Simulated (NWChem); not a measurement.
# HBS (hydrogen boron sulfide): HF/def2-TZVPPD

Aim: the energy change on altering one bond length of HBS (hydrogen boron sulfide) at HF/def2-TZVPPD, from 2 runs. 

Program for the calculation: NWChem 7.3.0.

3 further runs of the same task are left out: 3 set aside as unsound or not needed. Runs told in other sessions of the task aren't counted.

**Experimental background.**

NIST CCCBDB quotes, for the gas: dipole moment 1.3 D.

The results are compared with them further down.

## Step 1: The structure to begin with

HBS has 3 atoms, charge 0, and is taken as a singlet. SMILES: `B=S`. The coordinates come from a PBE0-D4/def2-TZVP relaxation.

Bond lengths: B1–S2 1.598 Å, B1–H3 1.175 Å. Angles: S2–B1–H3 180.0°.

## Step 2: Energy and gradient at HF/def2-TZVPPD

Contents of run.py:

```python
from ase import Atoms
from ase.calculators.nwchem import NWChem

mol = Atoms(['B', 'S', 'H'], positions=[
    [-0.038660, -0.014560, 0.134750],
    [0.399170, 0.147640, -1.393290],
    [-0.360510, -0.133080, 1.258530],
])

calc = NWChem(
    label='bhs',
    theory='scf',
    memory='2200 mb',
    basis='def2-TZVPPD',
    basispar='spherical bse',
    scf={'nopen': '0', 'rhf': None, 'thresh': '1e-08', 'maxiter': '80'},
)
mol.calc = calc

forces = mol.get_forces()
e = mol.get_potential_energy()
print(f"E = {e:.6f} eV")
print("forces (eV/A):")
for s, f in zip(mol.symbols, forces):
    print(f"{s:2s} {f[0]:10.5f} {f[1]:10.5f} {f[2]:10.5f}")
print("dipole (e A):", mol.get_dipole_moment().round(4))
```

Command:

```sh
$ export ASE_NWCHEM_COMMAND="nwchem PREFIX.nwi > PREFIX.nwo"
$ python run.py
```

Output:

```text
E = -11505.802516 eV
forces (eV/A):
B     0.01558    0.00818   -0.05255
S    -0.08444   -0.03224    0.29398
H     0.06885    0.02407   -0.24143
dipole (e A): [-0.1142 -0.0423  0.3986]
```

The calculator wrote bhs.nwi:

```
title "bhs"

permanent_dir bhs

scratch_dir bhs

start bhs

geometry units angstrom nocenter noautosym noautoz
  B  -3.8660000000000000e-02 -1.4560000000000000e-02 1.3475000000000001e-01
  S  3.9917000000000002e-01 1.4763999999999999e-01 -1.3932899999999999e+00
  H  -3.6051000000000000e-01 -1.3308000000000000e-01 1.2585299999999999e+00
end

memory 2200 mb

basis spherical bse noprint
   * library def2-TZVPPD
end

scf
  nopen 0
  rhf
  thresh 1e-08
  maxiter 80
end

task scf gradient
```

bhs.nwo (excerpt; [...] marks lines left out):

```text
[...]
         Total SCF energy =   -422.830447006951
      One-electron energy =   -646.442220245576
      Two-electron energy =    191.810686108230
 Nuclear repulsion energy =     31.801087130395
[... 3 lines left out ...]
             Final eigenvalues
[... 25 lines left out ...]
                       ROHF Final Molecular Orbital Analysis
[...]
  wavefunction    =   RHF
                         RHF ENERGY GRADIENTS
    atom               coordinates                        gradient
                 x          y          z           x          y          z
   1 B      -0.073057  -0.027514   0.254641   -0.000303  -0.000159   0.001022
   2 S       0.754322   0.278999  -2.632936    0.001642   0.000627  -0.005717
   3 H      -0.681265  -0.251485   2.378277   -0.001339  -0.000468   0.004695
[...]
```

Run time: 19 s. Hardware: 1 thread of Intel Xeon 6975P-C (Granite Rapids), shared host; peak memory 0.11 GiB.

## Step 3: The distorted shape: the energy at HF/def2-TZVPPD

Contents of bhs.nw:

```
start bhs
title "hydrogen boron sulfide"
memory total 2200 mb
charge 0
geometry noautosym nocenter noautoz
  B      0.009618     0.003218    -0.033820
  S      0.447448     0.165418    -1.561860
  H     -0.360510    -0.133080     1.258530
end
basis spherical bse
  * library def2-TZVPPD
end
scf
  thresh 1e-08
  maxiter 80
end
task scf energy
```

Command:

```sh
$ nwchem bhs.nw > bhs.out
```

Output:

```text
[...]
  functions       =   105
[...]
  wavefunction    = RHF
[...]
         Total SCF energy =   -422.816795435782
      One-electron energy =   -645.481813933704
      Two-electron energy =    191.340161418860
 Nuclear repulsion energy =     31.324857079062
        Time for solution =     10.7s
[...]
```

It took 11 s on 1 thread of Intel Xeon 6975P-C (Granite Rapids), shared host; peak memory 0.1 GiB.

## Step 4: Summary of results

At HF/def2-TZVPPD:

```
                                                         quantity          value
                                        first shape: total energy  -422.83045 Eh
                                       first shape: dipole moment         2.00 D
                                         first shape: HOMO energy      -10.96 eV
                                         first shape: LUMO energy        1.11 eV
                                       first shape: HOMO–LUMO gap       12.08 eV
                            first shape: largest force on an atom     0.308 eV/Å
                                    distorted shape: total energy  -422.81680 Eh
                                   distorted shape: dipole moment         1.91 D
                                     distorted shape: HOMO energy      -11.02 eV
                                     distorted shape: LUMO energy        1.17 eV
                                   distorted shape: HOMO–LUMO gap       12.19 eV
energy change with the B1–H3 bond stretched from 1.175 to 1.351 Å       0.371 eV
```

In words: With the B1–H3 bond stretched from 1.175 to 1.351 Å the energy rises by 0.37 eV (35.8 kJ/mol). The first shape isn't relaxed at this level, so the change isn't measured from a minimum. The largest force (first shape) is 0.31 eV/Å: the shape isn't a stationary point for this species at this level. The measured dipole moment is 1.30 D (NIST CCCBDB); the computed value is 0.70 D (54 %) too high.
